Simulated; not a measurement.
# AlSiH (singlet): correlated methods under varied settings at distance Si1–Al2 = 2.158 Å, part 2 of 2

Gaussian basis; the settings change from run to run.

**9. MRCISD+Q(6,5)/cc-pVDZ**

The input, in.yaml:

```yaml
crystal:
  periodic: [false, false, false]
  atoms:
    - {symbol: Si, position_ang: [0.000000, -0.058872, 1.042757]}
    - {symbol: Al, position_ang: [0.000000, 0.006659, -1.114248]}
    - {symbol: H, position_ang: [0.000000, 1.462151, 0.771646]}
basis:
  gaussian: {orbitals: cc-pVDZ}
correlation: {method: fic_mrcisd_q, electrons: valence, active_space: {window: {electrons: 6, orbitals: 5}, states: [{multiplicity: 1, weights: [1, 1, 0.5]}, {multiplicity: 3, weights: [1]}]}}
```

Started as:

```console
dft run in.yaml --threads 1 --pin off --events-out ev --progress --plain --max-ram 2393MiB
```

Output:

```text
Functional definition: HF
  name "HF"
  cite "Fock, Z. Phys. 61, 126 (1930) doi:10.1007/BF01340294"
  parent pbe
  exchange = exact_x
  correlation = 0
782 factors; integrals over basis functions are off by at most 1.9e-7 eV
mean field evaluation 1: about -14456.2752 eV, gradient 1.1e1 eV
mean field evaluation 2: about -14456.2801 eV, gradient 1.1e1 eV
mean field evaluation 4: about -14457.0825 eV, gradient 1.2e0 eV
mean field evaluation 8: about -14457.1006 eV, gradient 1.1e-3 eV
mean field evaluation 16: about -14457.1890 eV, gradient 8.3e-2 eV
mean field evaluation 32: about -14446.8313 eV, gradient 1.0e1 eV
mean field evaluation 64: about -14457.1258 eV, gradient 1.6e0 eV
mean field -14457.19013812 eV, -531.2919381403 hartree, gradient 2.2e-6 eV, S^2 0.000000; 10 other end points of the search recorded, 0 dependent functions left out; unrestricted orbitals would lower it
mean field evaluation 96: about -14457.1006 eV, gradient 2.2e-6 eV
reference -14457.10062476 eV, -531.2886485851 hartree; 14, 14 occupied and 27, 27 virtual orbitals, 782 factors
state -14458.50803773 eV, -531.3403700578 hartree
state -14457.91352885 eV, -531.3185222596 hartree
state -14457.55554094 eV, -531.3053664464 hartree
contracted CI cycle   1: correlation 0.00000000 eV, 0.0000000000 hartree, residual 1.21e1 eV
contracted CI cycle   2: correlation -3.37876123 eV, -0.1241671852 hartree, residual 2.65e0 eV
contracted CI cycle   3: correlation -3.57141565 eV, -0.1312471043 hartree, residual 7.84e-1 eV
contracted CI cycle   4: correlation -3.58830957 eV, -0.1318679445 hartree, residual 2.54e-1 eV
contracted CI cycle   5: correlation -3.59020402 eV, -0.1319375643 hartree, residual 9.59e-2 eV
contracted CI cycle   6: correlation -3.59046470 eV, -0.1319471440 hartree, residual 3.31e-2 eV
contracted CI cycle   7: correlation -3.59049510 eV, -0.1319482612 hartree, residual 1.15e-2 eV
contracted CI cycle   8: correlation -3.59049897 eV, -0.1319484036 hartree, residual 4.35e-3 eV
contracted CI cycle   9: correlation -3.59049955 eV, -0.1319484246 hartree, residual 1.73e-3 eV
contracted CI cycle  10: correlation -3.59049963 eV, -0.1319484278 hartree, residual 6.47e-4 eV
state -14458.50803773 eV, -531.3403700578 hartree; corrected -14462.49238466 eV, -531.4867921068 hartree
contracted CI cycle   1: correlation 0.00000000 eV, 0.0000000000 hartree, residual 1.24e1 eV
contracted CI cycle   2: correlation -3.66323956 eV, -0.1346215709 hartree, residual 2.81e0 eV
contracted CI cycle   3: correlation -3.88323934 eV, -0.1427064136 hartree, residual 8.12e-1 eV
contracted CI cycle   4: correlation -3.90169236 eV, -0.1433845496 hartree, residual 2.49e-1 eV
contracted CI cycle   5: correlation -3.90351801 eV, -0.1434516408 hartree, residual 8.81e-2 eV
contracted CI cycle   6: correlation -3.90373664 eV, -0.1434596755 hartree, residual 3.00e-2 eV
contracted CI cycle   7: correlation -3.90376225 eV, -0.1434606165 hartree, residual 1.00e-2 eV
contracted CI cycle   8: correlation -3.90376526 eV, -0.1434607274 hartree, residual 3.47e-3 eV
contracted CI cycle   9: correlation -3.90376565 eV, -0.1434607417 hartree, residual 1.43e-3 eV
contracted CI cycle  10: correlation -3.90376572 eV, -0.1434607441 hartree, residual 6.25e-4 eV
state -14457.91352885 eV, -531.3185222596 hartree; corrected -14462.31101416 eV, -531.4801268638 hartree
contracted CI cycle   1: correlation 0.00000000 eV, 0.0000000000 hartree, residual 1.20e1 eV
contracted CI cycle   2: correlation -3.38084047 eV, -0.1242435958 hartree, residual 2.53e0 eV
contracted CI cycle   3: correlation -3.56126592 eV, -0.1308741086 hartree, residual 7.96e-1 eV
contracted CI cycle   4: correlation -3.58031222 eV, -0.1315740471 hartree, residual 2.96e-1 eV
contracted CI cycle   5: correlation -3.58312055 eV, -0.1316772516 hartree, residual 1.18e-1 eV
contracted CI cycle   6: correlation -3.58355508 eV, -0.1316932200 hartree, residual 4.92e-2 eV
contracted CI cycle   7: correlation -3.58363502 eV, -0.1316961578 hartree, residual 2.15e-2 eV
contracted CI cycle   8: correlation -3.58364906 eV, -0.1316966738 hartree, residual 8.74e-3 eV
contracted CI cycle   9: correlation -3.58365118 eV, -0.1316967519 hartree, residual 3.36e-3 eV
contracted CI cycle  10: correlation -3.58365148 eV, -0.1316967629 hartree, residual 1.17e-3 eV
state -14457.55554094 eV, -531.3053664464 hartree; corrected -14461.54162491 eV, -531.4518523305 hartree
state -14458.77509432 eV, -531.3501842066 hartree
contracted CI cycle   1: correlation 0.00000000 eV, 0.0000000000 hartree, residual 1.21e1 eV
contracted CI cycle   2: correlation -3.42190496 eV, -0.1257526877 hartree, residual 2.53e0 eV
contracted CI cycle   3: correlation -3.60541889 eV, -0.1324967004 hartree, residual 7.29e-1 eV
contracted CI cycle   4: correlation -3.62079329 eV, -0.1330616993 hartree, residual 2.39e-1 eV
contracted CI cycle   5: correlation -3.62252960 eV, -0.1331255075 hartree, residual 8.74e-2 eV
contracted CI cycle   6: correlation -3.62274822 eV, -0.1331335414 hartree, residual 2.99e-2 eV
contracted CI cycle   7: correlation -3.62277362 eV, -0.1331344750 hartree, residual 1.01e-2 eV
contracted CI cycle   8: correlation -3.62277670 eV, -0.1331345881 hartree, residual 3.63e-3 eV
contracted CI cycle   9: correlation -3.62277708 eV, -0.1331346022 hartree, residual 1.36e-3 eV
contracted CI cycle  10: correlation -3.62277714 eV, -0.1331346041 hartree, residual 4.98e-4 eV
state -14458.77509432 eV, -531.3501842066 hartree; corrected -14462.80485611 eV, -531.4982752207 hartree
Total energy: -14462.39401925 eV, -531.4831772447 hartree
```

Run time: 2.6 s. Hardware: 1 thread of AMD EPYC 9R45, shared host.

From the report: 52 determinants; active occupations (of the averaged states) 1.99, 1.92, 1.11, 0.91, 0.07.

**10. CISD/cc-pVTZ**

The input, in.yaml:

```yaml
crystal:
  periodic: [false, false, false]
  atoms:
    - {symbol: Si, position_ang: [0.000000, -0.058872, 1.042757]}
    - {symbol: Al, position_ang: [0.000000, 0.006659, -1.114248]}
    - {symbol: H, position_ang: [0.000000, 1.462151, 0.771646]}
basis:
  gaussian: {orbitals: cc-pVTZ}
hamiltonian: {pseudopotentials: {relativity: scalar}}
correlation: {active_space: {ras: {orbitals: [4, 0, 68], electrons: 8, max_holes: 2, max_particles: 2}, fixed_orbitals: true}}
```

The command is unchanged.

Output:

```text
Functional definition: HF
  name "HF"
  cite "Fock, Z. Phys. 61, 126 (1930) doi:10.1007/BF01340294"
  parent pbe
  exchange = exact_x
  correlation = 0
502 factors; integrals over basis functions are off by at most 9.6e-4 eV
mean field evaluation 1: about -14482.1850 eV, gradient 1.2e1 eV
mean field evaluation 2: about -14482.1902 eV, gradient 1.2e1 eV
mean field evaluation 4: about -14483.0753 eV, gradient 1.4e0 eV
mean field evaluation 8: about -14483.0988 eV, gradient 1.0e-3 eV
mean field evaluation 16: about -14483.1554 eV, gradient 2.2e0 eV
mean field evaluation 32: about -14483.0988 eV, gradient 1.7e-6 eV
mean field evaluation 64: about -14482.9772 eV, gradient 5.2e-2 eV
mean field evaluation 96: about -14483.1698 eV, gradient 8.0e-1 eV
mean field -14483.18613232 eV, -532.2472733067 hartree, gradient 3.4e-6 eV, S^2 0.000000; 10 other end points of the search recorded, 0 dependent functions left out
reference -14483.18613232 eV, -532.2472733067 hartree; 14, 14 occupied and 68, 68 virtual orbitals, 502 factors
state -14488.17265084 eV, -532.4305244821 hartree
Total energy: -14488.17265084 eV, -532.4305244821 hartree
Relativity: scalar
```

Run time: 3.4 s. Hardware: 1 thread of AMD EPYC 9R45, shared host; peak memory 0.32 GiB.

From the report: 101,865 determinants.

**11. All runs side by side**

 † marks a result that the program doubts.

```csv
level,correlated,functions,energy (eV),time
MP2 on RHF/def2-mTZVP,outside noble gas,47,-14460.3145,0.81 s
CCSDT on UHF/STO-3G †,outside noble gas,19,-14288.8506,0.63 s
"BCCD/cc-pVDZ (beside a point charge, on B3LYP orbitals) †",all,41,-14462.5761,1.4 s
CCSD on UHF/6-31++G**,outside noble gas,52,-14461.0899,0.48 s
CCSDT(Q)/B on UHF/cc-pVDZ,valence,41,-14462.4979,7 s
"NEVPT4(SD)(2,2)/6-31G* (excited root 2 of an average)",outside noble gas,40,-14460.1590,0.51 s
HF/aug-cc-pVDZ,,63,-14458.4018,4.8 s
"MRCISD+Q(6,5)/cc-pVDZ (mean of several states)",valence,41,-14462.3940,2.6 s
CISD/cc-pVTZ (relativity set),valence,82,-14488.1727,3.4 s
```

**12. Results**

What follows sums up all 2 parts.

| quantity | value |
| --- | --- |
| runs | 9 |
| quickest | CCSD on UHF/6-31++G**, 0.48 s |
| slowest | CCSDT(Q)/B on UHF/cc-pVDZ, 7 s |

**Reading.** Total energies in different bases, with other cores or another treatment of relativity can't be set against each other. CCSDT(Q)/B on UHF/cc-pVDZ took 15 times as long as CCSD on UHF/6-31++G**; the jobs differ in more than the method.
